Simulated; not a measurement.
## Equilibrium lattice constant a of some cubic elemental solids other than molecular ones

Method: PBEsol (PAW). References are measured values corrected to a static lattice. The table is a random draw of 14 from 29 solids with such references.

Values in Å.

```csv
solid,reference,PBEsol,error (%)
fcc Cu,3.595¶,3.563,-0.89
fcc Ir,3.831,3.830,-0.03
bcc Rb,5.576¶,5.569,-0.13
bcc Ba,4.995¶,4.881,-2.28
fcc Pb,4.902¶,4.933,+0.63
fcc Sr,6.045¶,5.922,-2.03
bcc Cr (run non-magnetic),2.877,2.815,-2.16
diamond-structure Ge,5.644,5.675,+0.55
fcc Pd,3.876,3.876,0.00
bcc Nb,3.294,3.271,-0.70
bcc Mo,3.141,3.130,-0.35
fcc Au,4.062,4.083,+0.52
fcc Ca,5.553¶,5.455,-1.76
fcc Rh,3.794,3.780,-0.37
```

Over these 14 solids the mean error is -0.64 %, the mean absolute error 0.89 % (median 0.59 %), and the worst case bcc Ba at -2.28 %; the value is too low in 10 of 14 cases. Over all 29, from unrounded values, the mean error is -0.56 % and the mean absolute error 0.77 % (median 0.51 %).

All these references are brought to a static lattice.

Spin–orbit coupling is left out, also for the solids with elements from indium on (fcc Ir, bcc Ba, fcc Pb, fcc Au); its size isn't shown.

¶ marks references of a special kind: fcc Cu, 3.595 Å (measured, low-temperature or extrapolated to 0 K; zero-point anharmonic expansion removed; as tabulated in Csonka et al. (2009), arXiv:0903.4037); bcc Rb, 5.576 Å (measured, low-temperature or extrapolated to 0 K; zero-point anharmonic expansion removed; as tabulated in Csonka et al. (2009), arXiv:0903.4037); bcc Ba, 4.995 Å (measured, low-temperature or extrapolated to 0 K; zero-point anharmonic expansion removed, our sources range from 4.995 to 5.004; as tabulated in Csonka et al. (2009), arXiv:0903.4037); fcc Pb, 4.902 Å (measured, low-temperature or extrapolated to 0 K; zero-point anharmonic expansion removed, our sources range from 4.902 to 4.912; as tabulated in Csonka et al. (2009), arXiv:0903.4037); fcc Sr, 6.045 Å (measured, low-temperature or extrapolated to 0 K; zero-point anharmonic expansion removed; as tabulated in Csonka et al. (2009), arXiv:0903.4037); fcc Ca, 5.553 Å (measured, low-temperature or extrapolated to 0 K; zero-point anharmonic expansion removed; as tabulated in Csonka et al. (2009), arXiv:0903.4037).

Differences are worked out from the printed values.

Caveats: the run is non-magnetic, while real chromium has an antiferromagnetic spin-density wave (bcc Cr); the gap of the solid is closed in this run (diamond-structure Ge). The program's density-functional and Hartree–Fock values are scalar-relativistic unless marked +SOC, with PAW data made under PBE.

The program's runs of these crystals have no spin polarisation.

Not in this set, of the elemental solids other than molecular ones with a reference value in our tables and a result at some level: 19 for a reference at room or unstated temperature; 4 for a high-temperature or high-pressure phase. These can be a level's best or worst cases. At least 1 more with a reference value is held back for tests. Solids without a released value at any level aren't counted. Layered and molecular crystals are counted apart. The metals Ce to Yb are counted apart.

References as tabulated in Mejia-Rodriguez and Trickey (2018), arXiv:1807.09216; Csonka et al. (2009), arXiv:0903.4037; Levämäki et al. (2014), arXiv:1402.3671.

The program is a code for electronic structure.
